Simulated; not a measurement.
# BH− (quartet): one geometry, many settings at distance B1–H2 = 1.069 Å, part 2 of 2

Gaussian basis; the settings change from run to run. Earlier steps stand in the parts before.

### Step 6. MRCISD+Q(5,4)/aug-cc-pVDZ

The input, in.yaml:

```yaml
crystal:
  periodic: [false, false, false]
  atoms:
    - {symbol: B, position_ang: [0.000000, 0.000000, 0.000000]}
    - {symbol: H, position_ang: [0.000000, 0.000000, 1.069000]}
basis:
  gaussian: {orbitals: aug-cc-pVDZ, fitting: {mean_field: def2-universal-jkfit}}
total_charge: -1
magnetization: {spin_polarized: false, initial_magnetization: 3}
correlation: {method: fic_mrcisd_q, electrons: valence, active_space: {window: {electrons: 5, orbitals: 4}}}
```

Launch:

```sh
> dft run in.yaml --threads 1 --pin off --events-out ev --progress --plain --max-ram 2393MiB
```

The log of the run, shortened:

```text
Functional definition: HF
  name "HF"
  cite "Fock, Z. Phys. 61, 126 (1930) doi:10.1007/BF01340294"
  parent pbe
[...]
93 factors; integrals over basis functions are off by at most 2.2e-1 eV
[...]
mean field -683.02452559 eV, -25.1006883448 hartree, gradient 2.9e-6 eV, S^2 3.750000; 5 other end points of the search recorded, 0 dependent functions left out
reference -683.02452559 eV, -25.1006883448 hartree; 5, 2 occupied and 27, 30 virtual orbitals, 93 factors
state -683.02452559 eV, -25.1006883448 hartree
contracted CI cycle   1: correlation 0.00000000 eV, 0.0000000000 hartree, residual 1.02e1 eV
contracted CI cycle   2: correlation -1.92151503 eV, -0.0706143750 hartree, residual 1.52e0 eV
contracted CI cycle   3: correlation -1.98043879 eV, -0.0727797830 hartree, residual 3.74e-1 eV
contracted CI cycle   4: correlation -1.98568255 eV, -0.0729724876 hartree, residual 1.43e-1 eV
contracted CI cycle   5: correlation -1.98640363 eV, -0.0729989871 hartree, residual 5.22e-2 eV
contracted CI cycle   6: correlation -1.98650132 eV, -0.0730025771 hartree, residual 1.79e-2 eV
contracted CI cycle   7: correlation -1.98651043 eV, -0.0730029120 hartree, residual 5.11e-3 eV
contracted CI cycle   8: correlation -1.98651124 eV, -0.0730029414 hartree, residual 1.55e-3 eV
contracted CI cycle   9: correlation -1.98651130 eV, -0.0730029439 hartree, residual 3.72e-4 eV
state -683.02452559 eV, -25.1006883448 hartree; corrected -685.11815195 eV, -25.1776276943 hartree
Total energy: -685.11815195 eV, -25.1776276943 hartree
```

Wall time 1.2 s (1 thread of AMD EPYC, shared host).

From the report: 2 determinants; active occupations 2.00, 1.00, 1.00, 1.00.

### Step 7. CASSCF(3,9)/6-31G

The input, in.yaml:

```yaml
crystal:
  periodic: [false, false, false]
  atoms:
    - {symbol: B, position_ang: [0.000000, 0.000000, 0.000000]}
    - {symbol: H, position_ang: [0.000000, 0.000000, 1.069000]}
basis:
  gaussian: {orbitals: 6-31G, fitting: {mean_field: def2-universal-jkfit}}
total_charge: -1
magnetization: {spin_polarized: false, initial_magnetization: 3}
correlation: {active_space: {window: {electrons: 3, orbitals: 9}}}
scf: {lower_state_search: off}
output: {forces: true}
```

Same command.

The log of the run, shortened:

```text
Functional definition: HF
  name "HF"
  cite "Fock, Z. Phys. 61, 126 (1930) doi:10.1007/BF01340294"
  parent pbe
[...]
93 factors; integrals over basis functions are off by at most 2.8e-2 eV
[...]
mean field -681.80820316 eV, -25.0559893201 hartree, gradient 1.2e-6 eV, S^2 3.750000; 0 other end points of the search recorded, 0 dependent functions left out
reference -681.80820316 eV, -25.0559893201 hartree; 5, 2 occupied and 6, 9 virtual orbitals, 93 factors
state -681.98894421 eV, -25.0626314311 hartree
[...]
Total energy: -681.98894421 eV, -25.0626314311 hartree
Atom 0 at     0.000000     0.000000     0.000000 Å, force     0.000000    -0.000000    -4.649444 eV/Å
Atom 1 at     0.000000     0.000000     1.069000 Å, force    -0.000000     0.000000     4.649444 eV/Å
Dipole moment:    -0.000000     0.000000     0.108157 e Å
Checks for a lower state left out: stability, starts, cluster_reference, orbital_swaps, neighbouring_geometries, increment
```

It took 0.21 s on 1 thread of AMD EPYC, shared host.

From the report: 84 determinants; active occupations 1.00, 1.00, 1.00, 0.00, 0.00, 0.00, 0.00, 0.00, 0.00.

### Step 8. CCSDT(Q)/STO-3G

The input, in.yaml:

```yaml
crystal:
  periodic: [false, false, false]
  atoms:
    - {symbol: B, position_ang: [0.000000, 0.000000, 0.000000]}
    - {symbol: H, position_ang: [0.000000, 0.000000, 1.069000]}
basis:
  gaussian: {orbitals: STO-3G}
total_charge: -1
magnetization: {spin_polarized: false, initial_magnetization: 3}
hamiltonian: {xc: {name: PBE0}}
correlation: {method: ccsdt_q, electrons: outside_noble_gas}
scf: {lower_state_search: off}
output: {forces: true}
```

The command is unchanged.

The log of the run, shortened:

```text
Functional definition: PBE0
  name "PBE0"
  cite "Adamo & Barone, J. Chem. Phys. 110, 6158 (1999) doi:10.1063/1.478522"
  cite "Perdew, Burke & Ernzerhof, Phys. Rev. Lett. 77, 3865 (1996) doi:10.1103/PhysRevLett.77.3865"
  parent pbe
[...]
77 factors; integrals over basis functions are off by at most 3.0e-8 eV
[...]
mean field -670.07073982 eV, -24.6246454979 hartree, gradient 8.5e-6 eV, S^2 3.750000; 0 other end points of the search recorded, 0 dependent functions left out
1 core orbitals not correlated: weight in the atoms' cores, before any rotation towards them, 1.000 or more for the frozen orbitals, at most 0.000 for the correlated occupied ones
reference -666.97667960 eV, -24.5109408823 hartree; 4, 1 occupied and 1, 4 virtual orbitals, 77 factors
second order -0.24169527 eV of doubles, -0.03642979 eV of singles
cycle   1  -0.38085899 eV  change   -1.0e-1 eV  update   2.6e-2
[...]
cycle   9  -0.44576042 eV  change    2.0e-7 eV  update   5.8e-8
perturbative correction 0.00000000 eV, 0.0000000000 hartree
[...]
Total energy: -667.42244002 eV, -24.5273222755 hartree
Atom 0 at     0.000000     0.000000     0.000000 Å, force    -0.000000    -0.000000    -4.038880 eV/Å
Atom 1 at     0.000000     0.000000     1.069000 Å, force    -0.000000     0.000000     4.038880 eV/Å
Dipole moment:     0.000000    -0.000000    -0.048437 e Å
Checks for a lower state left out: starts, cluster_reference, orbital_swaps, neighbouring_geometries, increment
```

Wall time 3 s (1 thread of AMD EPYC, shared host).

From the report: correlation -0.4458 eV; T1 0.018; largest double amplitude 0.05. The orbitals are Kohn-Sham ones, so correlation energy and T1 don't compare with those on Hartree-Fock orbitals.

### Step 9. CCSD/x2c-TZVPPall

The input, in.yaml:

```yaml
crystal:
  periodic: [false, false, false]
  atoms:
    - {symbol: B, position_ang: [0.000000, 0.000000, 0.000000]}
    - {symbol: H, position_ang: [0.000000, 0.000000, 1.069000]}
basis:
  gaussian: {orbitals: x2c-TZVPPall}
total_charge: -1
magnetization: {spin_polarized: false, initial_magnetization: 3}
hamiltonian: {xc: {name: r2SCAN}}
correlation: {method: ccsd, electrons: outside_noble_gas}
scf: {lower_state_search: off}
```

Same command.

The log of the run, shortened:

```text
Functional definition: r2SCAN
  name "r2SCAN"
  cite "Furness, Kaplan, Ning, Perdew & Sun, J. Phys. Chem. Lett. 11, 8208 (2020) doi:10.1021/acs.jpclett.0c02405"
  cite "Furness, Kaplan, Ning, Perdew & Sun, J. Phys. Chem. Lett. 11, 9248 (2020) doi:10.1021/acs.jpclett.0c03077"
  parent r2scan
[...]
263 factors; integrals over basis functions are off by at most 1.2e-3 eV
[...]
mean field -687.25789855 eV, -25.2562619317 hartree, gradient 3.0e-6 eV, S^2 3.750000; 0 other end points of the search recorded, 0 dependent functions left out
1 core orbitals not correlated: weight in the atoms' cores, before any rotation towards them, 1.000 or more for the frozen orbitals, at most 0.000 for the correlated occupied ones
reference -683.14943245 eV, -25.1052785871 hartree; 4, 1 occupied and 40, 43 virtual orbitals, 263 factors
second order -1.89033932 eV of doubles, -0.06377902 eV of singles
cycle   1  -2.22215142 eV  change   -2.7e-1 eV  update   3.8e-2
[...]
cycle   9  -2.30494923 eV  change    4.3e-7 eV  update   3.1e-6
Total energy: -685.45438167 eV, -25.1899839088 hartree
Relativity: scalar
Checks for a lower state left out: stability, starts, cluster_reference, orbital_swaps, neighbouring_geometries, increment
```

Run time: 2.2 s. Hardware: 1 thread of AMD EPYC, shared host.

From the report: correlation -2.3049 eV; T1 0.014; largest double amplitude 0.06. The orbitals are Kohn-Sham ones, so correlation energy and T1 don't compare with those on Hartree-Fock orbitals.

### Step 10. CCSDTQ/STO-3G

The input, in.yaml:

```yaml
crystal:
  periodic: [false, false, false]
  atoms:
    - {symbol: B, position_ang: [0.000000, 0.000000, 0.000000]}
    - {symbol: H, position_ang: [0.000000, 0.000000, 1.069000]}
basis:
  gaussian: {orbitals: STO-3G}
total_charge: -1
magnetization: {spin_polarized: false, initial_magnetization: 3}
hamiltonian: {xc: {name: PBE}}
correlation: {method: ccsdtq, electrons: outside_noble_gas}
```

The command is unchanged.

The log of the run, shortened:

```text
Functional definition: PBE
  name "PBE"
  cite "Perdew, Burke & Ernzerhof, Phys. Rev. Lett. 77, 3865 (1996) doi:10.1103/PhysRevLett.77.3865"
  parent pbe
[...]
77 factors; integrals over basis functions are off by at most 3.0e-8 eV
[...]
mean field -669.60525445 eV, -24.6075392263 hartree, gradient 2.2e-6 eV, S^2 3.750000; 0 other end points of the search recorded, 0 dependent functions left out
[...]
1 core orbitals not correlated: weight in the atoms' cores, before any rotation towards them, 1.000 or more for the frozen orbitals, at most 0.000 for the correlated occupied ones
reference -666.96122627 eV, -24.5103729830 hartree; 4, 1 occupied and 1, 4 virtual orbitals, 77 factors
second order -0.24283357 eV of doubles, -0.04099890 eV of singles
cycle   1  -0.38843461 eV  change   -1.0e-1 eV  update   2.6e-2
[...]
cycle   9  -0.45413432 eV  change    8.6e-8 eV  update   4.7e-8
Total energy: -667.41536059 eV, -24.5270621113 hartree
```

It took 1.8 s on 1 thread of AMD EPYC, shared host.

From the report: correlation -0.4541 eV; T1 0.019; largest double amplitude 0.05. The orbitals are Kohn-Sham ones, so correlation energy and T1 don't compare with those on Hartree-Fock orbitals.

### Step 11. The runs in one table

 † marks a result that the program doubts.

```csv
level,correlated,functions,energy (eV),time
HF/cc-pVTZ-DK (relativity set),,44,-683.1629,0.34 s
BCCD on UHF/def2-mTZVP,valence,22,-684.5614,1.2 s
"CASCI(3,6)/def2-SVPD †",,28,-682.0980,0.5 s
"MRCISD+Q(relaxed)(5,5)/def2-SVP (mean of several states)",outside noble gas,19,-676.3610,2.2 s
"MRCISD+Q(5,4)/aug-cc-pVDZ",valence,32,-685.1182,1.2 s
"CASSCF(3,9)/6-31G",,11,-681.9889,0.21 s
CCSDT(Q)/STO-3G (on PBE0 orbitals),outside noble gas,6,-667.4224,3 s
CCSD/x2c-TZVPPall (on r2SCAN orbitals),outside noble gas,45,-685.4544,2.2 s
CCSDTQ/STO-3G (on PBE orbitals),outside noble gas,6,-667.4154,1.8 s
```

### Step 12. Summary of results

What follows sums up all 2 parts.

```
quantity                                    value
    runs                                        9
quickest                CASSCF(3,9)/6-31G, 0.21 s
 slowest  CCSDT(Q)/STO-3G (on PBE0 orbitals), 3 s
```

**Reading.** Total energies in different bases, with other cores or another treatment of relativity can't be set against each other. CCSDT(Q)/STO-3G (on PBE0 orbitals) took 14 times as long as CASSCF(3,9)/6-31G; the jobs differ in more than the method.
